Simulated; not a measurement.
TiPbO3: computed property card

TiPbO3:
```
TiPbO3
1.0
    3.88407     0.00000     0.00000
    0.00000     3.88407     0.00000
    0.00000     0.00000     3.88407
Pb Ti O
1 1 3
Direct
  0.00000   0.00000   0.00000
  0.50000   0.50000   0.50000
  0.00000   0.50000   0.50000
  0.50000   0.50000   0.00000
  0.50000   0.00000   0.50000
```

Space group Pm-3m (No. 221), cubic perovskite; conventional cell a = b = c = 3.884 Å, α = β = γ = 90.00°.

Method: LDA (plane waves, PAW). The cell and atoms are relaxed at this level. Other levels are named where they apply.

**Cell and energy**

```json
{
 "volume_per_atom": "11.72 Å³",
 "density": "8.59 g/cm³",
 "Formation energy from the elements (no fitted shifts)": "-2.43 eV/atom"
}
```

**Electronic structure**

```json
{
 "band_gap": "1.51 eV (smallest direct gap 1.51 eV)",
 "valence_band_maximum": "at X",
 "conduction_band_minimum": "at Γ",
 "Electron effective mass, band 1 of 3 at the edge": "0.92 along [110], 0.69 along [111] (mₑ)",
 "Electron effective mass, band 2 of 3 at the edge": "0.42 along [100], 0.78 along [110], 0.61 along [111] (mₑ)",
 "Electron effective mass, band 3 of 3 at the edge": "0.42 along [100], 0.42 along [110], 0.61 along [111] (mₑ)",
 "hole_effective_mass": "0.21, 0.73, 0.73 mₑ (principal values)"
}
```

**Mechanics**

```json
{
 "Bulk modulus (Birch–Murnaghan fit)": "206 GPa",
 "Pressure derivative B′": "4.4",
 "Elastic constants (relaxed ions, GPa)": "C11 = 347, C12 = 135, C44 = 105",
 "mechanical_stability": "stable (all eigenvalues of C positive)",
 "hill_bulk_and_shear_moduli": "206 and 105 GPa",
 "Young's modulus": "270 GPa",
 "Poisson's ratio": "0.28",
 "debye_temperature_from_the_elastic_constants": "512 K"
}
```

**Dielectric response**

```json
{
  "Electronic dielectric constant ε∞ (DFPT)": "8.58",
  "Born charges (a third of the trace)": "Pb +3.92, Ti +7.21, O -3.71 e"
}
```

**Phonons**

```json
{
 "Highest zone-centre frequency (without LO–TO term)": "504 cm⁻¹",
 "zone_centre_stability": "unstable, softest mode 144i cm⁻¹",
 "dynamical_stability_on_the_path": "unstable, down to 147i cm⁻¹"
}
```

Measured values beside these (the calculation is for a static lattice, so differences also hold thermal and zero-point effects unless the basis says static lattice):

| quantity | measured | LDA | basis and source |
|---|---|---|---|
| a (Å) | 3.930 | 3.884 | 0 K or low temperature; 0 K; cubic phase extrapolated to 0 K; as given in D. I. Bilc, R. Orlando, R. Shaltaf et al., Physical Review B (2008), arXiv:0805.0753 |

This is a known high-temperature phase of the composition, computed here at zero pressure and temperature. Symmetry was held in the LDA relaxation. The run is not spin-polarised. The references are the lowest solids computed at this level, not always the standard phases (solids in place of the gases). Spin–orbit coupling is left out wherever it is not named.

Potentials: the later of the program's two PAW sets.
